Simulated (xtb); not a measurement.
xtb input (GFN2-xTB):

```bash
xtb mol.xyz --gfn 2 --ohess tight --chrg -1 --uhf 1
```
mol.xyz:
```
2

Li    -0.39175075    -0.33236939    -0.57274577
F      0.44445952     0.30893606     0.53621767
```

Output:

```
-----------------------------------------------------------
     |                   =====================                   |
     |                           x T B                           |
     |                   =====================                   |
     |                         S. Grimme                         |
     |          Mulliken Center for Theoretical Chemistry        |
     |                    University of Bonn                     |
      -----------------------------------------------------------

   xtb is free software: you can redistribute it and/or modify it under
   the terms of the GNU Lesser General Public License as published by
   the Free Software Foundation, either version 3 of the License, or
   (at your option) any later version.

   xtb is distributed in the hope that it will be useful,
   but WITHOUT ANY WARRANTY; without even the implied warranty of
   MERCHANTABILITY or FITNESS FOR A PARTICULAR PURPOSE.  See the
   GNU Lesser General Public License for more details.

   Cite this work as:
   * C. Bannwarth, E. Caldeweyher, S. Ehlert, A. Hansen, P. Pracht,
     J. Seibert, S. Spicher, S. Grimme, WIREs Comput. Mol. Sci., 2020, 11,
     e01493. DOI: 10.1002/wcms.1493

   for GFN2-xTB:
   * C. Bannwarth, S. Ehlert and S. Grimme., J. Chem. Theory Comput., 2019,
     15, 1652-1671. DOI: 10.1021/acs.jctc.8b01176
   for GFN1-xTB:
   * S. Grimme, C. Bannwarth, P. Shushkov, J. Chem. Theory Comput., 2017,
     13, 1989-2009. DOI: 10.1021/acs.jctc.7b00118
   for GFN0-xTB:
   * P. Pracht, E. Caldeweyher, S. Ehlert, S. Grimme, ChemRxiv, 2019, preprint.
     DOI: 10.26434/chemrxiv.8326202.v1
   for GFN-FF:
   * S. Spicher and S. Grimme, Angew. Chem. Int. Ed., 2020, 59, 15665-15673.
     DOI: 10.1002/anie.202004239

   for ALPB and GBSA implicit solvation:
   * S. Ehlert, M. Stahn, S. Spicher, S. Grimme, J. Chem. Theory Comput.,
     2021, 17, 4250-4261. DOI: 10.1021/acs.jctc.1c00471

   for ddCOSMO and CPCM-X implicit solvation:
   * M. Stahn, S. Ehlert, S. Grimme, J. Phys. Chem. A,
     2023, XX, XXXX-XXXX. DOI: 10.1021/acs.jpca.3c04382

   for DFT-D4:
   * E. Caldeweyher, C. Bannwarth and S. Grimme, J. Chem. Phys., 2017,
     147, 034112. DOI: 10.1063/1.4993215
   * E. Caldeweyher, S. Ehlert, A. Hansen, H. Neugebauer, S. Spicher,
     C. Bannwarth and S. Grimme, J. Chem. Phys., 2019, 150, 154122.
     DOI: 10.1063/1.5090222
   * E. Caldeweyher, J.-M. Mewes, S. Ehlert and S. Grimme, Phys. Chem. Chem. Phys.
     2020, 22, 8499-8512. DOI: 10.1039/D0CP00502A

   for sTDA-xTB:
   * S. Grimme and C. Bannwarth, J. Chem. Phys., 2016, 145, 054103.
     DOI: 10.1063/1.4959605

   in the mass-spec context:
   * V. Asgeirsson, C. Bauer and S. Grimme, Chem. Sci., 2017, 8, 4879.
[...]
largest (>0.10) Wiberg bond orders for each atom

 ---------------------------------------------------------------------------
     #   Z sym  total        # sym  WBO       # sym  WBO       # sym  WBO
 ---------------------------------------------------------------------------
     1   3 Li   0.516 --     2 F    0.516
     2   9 F    0.516 --     1 Li   0.516
 ---------------------------------------------------------------------------

Topologies differ in total number of bonds
Writing topology from bond orders to xtbtopo.mol

molecular dipole:
                 x           y           z       tot (Debye)
 q only:       -0.485      -0.312      -0.543
   full:        0.017       0.073       0.123       0.367
molecular quadrupole (traceless):
                xx          xy          yy          xz          yz          zz
 q only:        0.088      -1.074       0.751      -1.861      -1.378      -0.839
  q+dip:        0.347      -2.235       1.538      -3.864      -2.974      -1.884
   full:        0.484      -3.149       2.167      -5.445      -4.187      -2.651

           -------------------------------------------------
          |                Geometry Summary                 |
           -------------------------------------------------

      molecular mass/u    :       25.9384398
   center of mass at/Å    :        0.2631117       0.1698547       0.2957145
  moments of inertia/u·Å² :       -0.2235437E-14   0.1765021E+02   0.1765021E+02
rotational constants/cm⁻¹ :       -0.7541091E+16   0.9550955E+00   0.9550955E+00

           -------------------------------------------------
          |               Frequency Printout                |
Molecule has the following symmetry elements: (Cinf) (sigma)
It seems to be the Cinfv point group
           -------------------------------------------------
 vibrational frequencies (cm⁻¹)
eigval :        0.00     0.00     0.00     0.00     0.00   390.62
 reduced masses (amu)
   1: 15.77   2: 15.77   3: 15.77   4: 10.17   5: 10.17   6: 10.17
 IR intensities (km·mol⁻¹)
   1: 37.58   2: 37.58   3: 37.58   4: 13.68   5: 13.68   6: 61.68
 Raman intensities (Ä⁴*amu⁻¹)
   1:  0.00   2:  0.00   3:  0.00   4:  0.00   5:  0.00   6:  0.00
 output can be read by thermo (or use thermo option).
 writing <g98.out> molden fake output.
 recommended (thermochemical) frequency scaling factor: 1.0
           -------------------------------------------------
          |             Thermodynamic Functions             |
           -------------------------------------------------

cin symmetry found (for desy threshold:  0.10E+00) used in thermo

          ...................................................
          :                      SETUP                      :
          :.................................................:
          :  # frequencies                           1      :
          :  # imaginary freq.                       0      :
          :  linear?                              true      :
          :  only rotor calc.                    false      :
          :  symmetry                              cin      :
          :  rotational number                       1      :
          :  scaling factor                  1.0000000      :
          :  rotor cutoff                   50.0000000 cm⁻¹ :
          :  imag. cutoff                  -20.0000000 cm⁻¹ :
          :.................................................:

    mode    ω/cm⁻¹     T·S(HO)/kcal·mol⁻¹    T·S(FR)/kcal·mol⁻¹   T·S(vib)
   ------------------------------------------------------------------------
   ------------------------------------------------------------------------

   temp. (K)  partition function   enthalpy   heat capacity  entropy
                                   cal/mol     cal/K/mol   cal/K/mol   J/K/mol
 298.15  VIB   1.18                  199.924      1.490      0.998
         ROT   217.                  592.502      1.987     12.678
         INT   256.                  792.425      3.477     13.676
         TR   0.128E+27             1481.254      4.968     35.679
         TOT                        2273.6791     8.4455    49.3555   206.5036

       T/K    H(0)-H(T)+PV         H(T)/Eh          T*S/Eh         G(T)/Eh
   ------------------------------------------------------------------------
    298.15    0.362334E-02    0.451325E-02    0.234504E-01   -0.189372E-01
   ------------------------------------------------------------------------

         :::::::::::::::::::::::::::::::::::::::::::::::::::::
         ::                  THERMODYNAMIC                  ::
         :::::::::::::::::::::::::::::::::::::::::::::::::::::
         :: total free energy          -5.160645901545 Eh   ::
         ::.................................................::
         :: total energy               -5.141708737932 Eh   ::
         :: zero point energy           0.000889907428 Eh   ::
         :: G(RRHO) w/o ZPVE           -0.019827071041 Eh   ::
         :: G(RRHO) contrib.           -0.018937163613 Eh   ::
         :::::::::::::::::::::::::::::::::::::::::::::::::::::

optimized geometry written to: xtbopt.xyz

           -------------------------------------------------
          | TOTAL ENERGY               -5.141708737932 Eh   |
          | TOTAL ENTHALPY             -5.137195492281 Eh   |
          | TOTAL FREE ENERGY          -5.160645901545 Eh   |
          | GRADIENT NORM               0.000000383875 Eh/α |
          | HOMO-LUMO GAP               2.813132869668 eV   |
           -------------------------------------------------

------------------------------------------------------------------------
------------------------------------------------------------------------
 total:
Note: The following floating-point exceptions are signalling: IEEE_DENORMAL
normal termination of xtb
 SCF:
 ANC optimizer:
 analytical hessian:
```
